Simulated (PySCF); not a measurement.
PySCF input (TPSS/def2-TZVPD):

```python
from pyscf import gto, scf, dft

mol = gto.M(
    atom='''
    Li   -0.00000000   -0.00000000   -1.22205568
    F     0.00000000    0.00000000    0.40735189
    ''',
    basis='def2-tzvpd',
    charge=-1,
    spin=1,
    symmetry='C2v',
    verbose=4,
)

mf = dft.UKS(mol, xc='tpss').density_fit(auxbasis='def2-universal-jkfit')
mf.grids.level = 3
mf.conv_tol = 1e-9
mf.max_cycle = 100
mf.max_memory = 1500
mf.kernel()
if not mf.converged:
    mf = mf.newton()
    mf.kernel(mf.make_rdm1())
mf.analyze()
```

Output:

```
PySCF version 2.14.0

[INPUT] verbose = 4
[INPUT] num. atoms = 2
[INPUT] num. electrons = 13
[INPUT] charge = -1
[INPUT] spin (= nelec alpha-beta = 2S) = 1
[INPUT] symmetry C2v subgroup None
[INPUT] Mole.unit = angstrom
[INPUT] Symbol           X                Y                Z      unit          X                Y                Z       unit  Magmom
[INPUT]  1 Li     0.000000000000   0.000000000000  -1.222055680000 AA    0.000000000000   0.000000000000  -2.309350544169 Bohr   0.0
[INPUT]  2 F      0.000000000000   0.000000000000   0.407351890000 AA    0.000000000000   0.000000000000   0.769783508424 Bohr   0.0

nuclear repulsion = 8.76869910137953
point group symmetry = Coov, use subgroup C2v
symmetry origin: [ 0.00000000e+00  0.00000000e+00 -4.72431531e-09]
symmetry axis x: [1. 0. 0.]
symmetry axis y: [0. 1. 0.]
symmetry axis z: [0. 0. 1.]
num. orbitals of irrep A1 = 27
num. orbitals of irrep A2 = 4
num. orbitals of irrep B1 = 13
num. orbitals of irrep B2 = 13
number of shells = 23
number of NR pGTOs = 78
number of NR cGTOs = 57
basis = def2-tzvpd
ecp = {}

******** <class 'pyscf.df.df_jk.DFSymAdaptedUKS'> ********
method = DFSymAdaptedUKS
initial guess = minao
damping factor = 0
level_shift factor = 0
DIIS = <class 'pyscf.scf.diis.CDIIS'>
diis_start_cycle = 1
diis_space = 8
diis_damp = 0
SCF conv_tol = 1e-09
SCF conv_tol_grad = None
SCF max_cycles = 100
direct_scf = False
number electrons alpha = 7  beta = 6
XC library pyscf.dft.libxc version 7.1.2
    S. Lehtola, C. Steigemann, M. J. T. Oliveira, and M. A. L. Marques,  SoftwareX 7, 1–5 (2018)
XC functionals = tpss
    J. Tao, J. P. Perdew, V. N. Staroverov, and G. E. Scuseria,  Phys. Rev. Lett. 91, 146401 (2003)
    J. P. Perdew, J. Tao, V. N. Staroverov, and G. E. Scuseria,  J. Chem. Phys. 120, 6898 (2004)
    J. Tao, J. P. Perdew, V. N. Staroverov, and G. E. Scuseria,  Phys. Rev. Lett. 91, 146401 (2003)
    J. P. Perdew, J. Tao, V. N. Staroverov, and G. E. Scuseria,  J. Chem. Phys. 120, 6898 (2004)
radial grids:
    Treutler-Ahlrichs [JCP 102, 346 (1995); DOI:10.1063/1.469408] (M4) radial grids

becke partition: Becke, JCP 88, 2547 (1988); DOI:10.1063/1.454033
pruning grids: <function nwchem_prune>
grids dens level: 3
symmetrized grids: C2v
atomic radii adjust function: <function treutler_atomic_radii_adjust>
small_rho_cutoff = 0
Freeze 0 electrons in irreps []
[...]
WARN: beta-A1 LUMO 0.0172718447193816 < system HOMO 0.0563853192470385

Extra cycle  E= -107.487771373153  delta_E= -4.21e-12  |g|= 4.15e-06  |ddm|= 4.95e-05
converged SCF energy = -107.487771373153  <S^2> = 0.75018307  2S+1 = 2.0001831
**** SCF Summaries ****
Total Energy =                        -107.487771373153180
Nuclear Repulsion Energy =               8.768699101379529
One-electron Energy =                 -170.414222844212929
Two-electron Energy =                   54.157752369680217
Two-electron Coulomb Energy =           66.687919549705370
DFT Exchange-Correlation Energy =      -12.530167180025153
HOMO-LUMO gap [eV] =                    -1.064331853955509
Wave-function symmetry = A1
alpha occupancy for each irrep:     A1   A2   B1   B2
                                     5    0    1    1
beta  occupancy for each irrep:     A1   A2   B1   B2
                                     4    0    1    1
**** MO energy ****
alpha MO #1 (A1 #1), energy= -24.0970120766846 occ= 1
alpha MO #2 (A1 #2), energy= -1.69582894863161 occ= 1
alpha MO #3 (A1 #3), energy= -0.770243878285065 occ= 1
alpha MO #4 (A1 #4), energy= -0.0860951585743095 occ= 1
alpha MO #5 (B1 #1), energy= -0.0731263657806051 occ= 1
alpha MO #6 (B2 #1), energy= -0.0731263657806048 occ= 1
alpha MO #7 (A1 #5), energy= 0.0563853192470385 occ= 1
alpha MO #8 (B1 #2), energy= 0.0970802618368123 occ= 0
alpha MO #9 (B2 #2), energy= 0.0970802618368106 occ= 0
alpha MO #10 (A1 #6), energy= 0.111575287108376 occ= 0
alpha MO #11 (A1 #7), energy= 0.173446711496247 occ= 0
alpha MO #12 (B1 #3), energy= 0.196765192737304 occ= 0
alpha MO #13 (B2 #3), energy= 0.196765192737304 occ= 0
alpha MO #14 (A1 #8), energy= 0.256685935986578 occ= 0
alpha MO #15 (B1 #4), energy= 0.273117551965525 occ= 0
alpha MO #16 (B2 #4), energy= 0.273117551965524 occ= 0
alpha MO #17 (A1 #9), energy= 0.284551902283145 occ= 0
alpha MO #18 (A1 #10), energy= 0.453383044284223 occ= 0
alpha MO #19 (B1 #5), energy= 0.613271388110111 occ= 0
alpha MO #20 (B2 #5), energy= 0.613271388110111 occ= 0
alpha MO #21 (A1 #11), energy= 0.651302569618259 occ= 0
alpha MO #22 (A2 #1), energy= 0.651306963357159 occ= 0
alpha MO #23 (A1 #12), energy= 0.753809526793873 occ= 0
alpha MO #24 (A1 #13), energy= 0.837177519179214 occ= 0
alpha MO #25 (B1 #6), energy= 0.854762506322352 occ= 0
alpha MO #26 (B2 #6), energy= 0.854762506322352 occ= 0
alpha MO #27 (B1 #7), energy= 0.943030325270465 occ= 0
alpha MO #28 (B2 #7), energy= 0.943030325270464 occ= 0
alpha MO #29 (A1 #14), energy= 1.07182406775204 occ= 0
alpha MO #30 (A1 #15), energy= 1.25394576809386 occ= 0
alpha MO #31 (A1 #16), energy= 1.9235904996485 occ= 0
alpha MO #32 (A1 #17), energy= 2.44911124381191 occ= 0
alpha MO #33 (A2 #2), energy= 2.44915308805468 occ= 0
alpha MO #34 (B1 #8), energy= 2.46797403195973 occ= 0
alpha MO #35 (B2 #8), energy= 2.46797403195973 occ= 0
alpha MO #36 (A1 #18), energy= 2.61278307686408 occ= 0
alpha MO #37 (B1 #9), energy= 3.51034222969389 occ= 0
alpha MO #38 (B2 #9), energy= 3.51034222969389 occ= 0
alpha MO #39 (A1 #19), energy= 3.5386576520708 occ= 0
alpha MO #40 (A1 #20), energy= 4.25587171061739 occ= 0
alpha MO #41 (B1 #10), energy= 5.98020687762309 occ= 0
alpha MO #42 (B2 #10), energy= 5.9802068776231 occ= 0
alpha MO #43 (A1 #21), energy= 6.1624920180823 occ= 0
alpha MO #44 (A2 #3), energy= 7.15336491242047 occ= 0
alpha MO #45 (A1 #22), energy= 7.15384386103278 occ= 0
alpha MO #46 (B1 #11), energy= 7.16087683510302 occ= 0
alpha MO #47 (B2 #11), energy= 7.16087683510302 occ= 0
alpha MO #48 (B1 #12), energy= 7.16298678582437 occ= 0
alpha MO #49 (B2 #12), energy= 7.16298678582437 occ= 0
alpha MO #50 (A1 #23), energy= 7.26124489600235 occ= 0
alpha MO #51 (A1 #24), energy= 8.65733625802646 occ= 0
alpha MO #52 (A2 #4), energy= 8.658681215587 occ= 0
alpha MO #53 (B1 #13), energy= 8.67590081349318 occ= 0
alpha MO #54 (B2 #13), energy= 8.67590081349319 occ= 0
alpha MO #55 (A1 #25), energy= 8.74386575054232 occ= 0
alpha MO #56 (A1 #26), energy= 14.8385729339684 occ= 0
alpha MO #57 (A1 #27), energy= 57.0859395280601 occ= 0
beta  MO #1 (A1 #1), energy= -24.0967518385906 occ= 1
beta  MO #2 (A1 #2), energy= -1.69327325393145 occ= 1
beta  MO #3 (A1 #3), energy= -0.769666839583387 occ= 1
beta  MO #4 (A1 #4), energy= -0.085694055485888 occ= 1
beta  MO #5 (B1 #1), energy= -0.0727463289791414 occ= 1
beta  MO #6 (B2 #1), energy= -0.0727463289791405 occ= 1
beta  MO #7 (A1 #5), energy= 0.0172718447193816 occ= 0
beta  MO #8 (B1 #2), energy= 0.0907286920958988 occ= 0
beta  MO #9 (B2 #2), energy= 0.0907286920958991 occ= 0
beta  MO #10 (A1 #6), energy= 0.126577125700854 occ= 0
beta  MO #11 (A1 #7), energy= 0.153422894046249 occ= 0
beta  MO #12 (B1 #3), energy= 0.177413614546041 occ= 0
beta  MO #13 (B2 #3), energy= 0.17741361454604 occ= 0
beta  MO #14 (A1 #8), energy= 0.227753725789336 occ= 0
beta  MO #15 (A1 #9), energy= 0.252697113214513 occ= 0
beta  MO #16 (B1 #4), energy= 0.266921207201368 occ= 0
beta  MO #17 (B2 #4), energy= 0.266921207201367 occ= 0
beta  MO #18 (A1 #10), energy= 0.419901481435033 occ= 0
beta  MO #19 (B1 #5), energy= 0.594176837515995 occ= 0
beta  MO #20 (B2 #5), energy= 0.594176837515995 occ= 0
beta  MO #21 (A1 #11), energy= 0.650294388138988 occ= 0
beta  MO #22 (A2 #1), energy= 0.650298032964779 occ= 0
beta  MO #23 (A1 #12), energy= 0.749402133181547 occ= 0
beta  MO #24 (A1 #13), energy= 0.820317782671658 occ= 0
beta  MO #25 (B1 #6), energy= 0.846345391897116 occ= 0
beta  MO #26 (B2 #6), energy= 0.846345391897116 occ= 0
beta  MO #27 (B1 #7), energy= 0.938887464032682 occ= 0
beta  MO #28 (B2 #7), energy= 0.938887464032684 occ= 0
beta  MO #29 (A1 #14), energy= 1.03651137538968 occ= 0
beta  MO #30 (A1 #15), energy= 1.24463011236237 occ= 0
beta  MO #31 (A1 #16), energy= 1.92129846621263 occ= 0
beta  MO #32 (A1 #17), energy= 2.44913004362051 occ= 0
beta  MO #33 (A2 #2), energy= 2.44917171097609 occ= 0
beta  MO #34 (B1 #8), energy= 2.46700280557239 occ= 0
beta  MO #35 (B2 #8), energy= 2.46700280557239 occ= 0
beta  MO #36 (A1 #18), energy= 2.60987901248229 occ= 0
beta  MO #37 (B1 #9), energy= 3.51088620665089 occ= 0
beta  MO #38 (B2 #9), energy= 3.51088620665089 occ= 0
beta  MO #39 (A1 #19), energy= 3.53742723443305 occ= 0
beta  MO #40 (A1 #20), energy= 4.25460710688015 occ= 0
beta  MO #41 (B1 #10), energy= 5.97741648731718 occ= 0
beta  MO #42 (B2 #10), energy= 5.97741648731718 occ= 0
beta  MO #43 (A1 #21), energy= 6.15497218061918 occ= 0
beta  MO #44 (A2 #3), energy= 7.15380247014729 occ= 0
beta  MO #45 (A1 #22), energy= 7.15427955897828 occ= 0
```
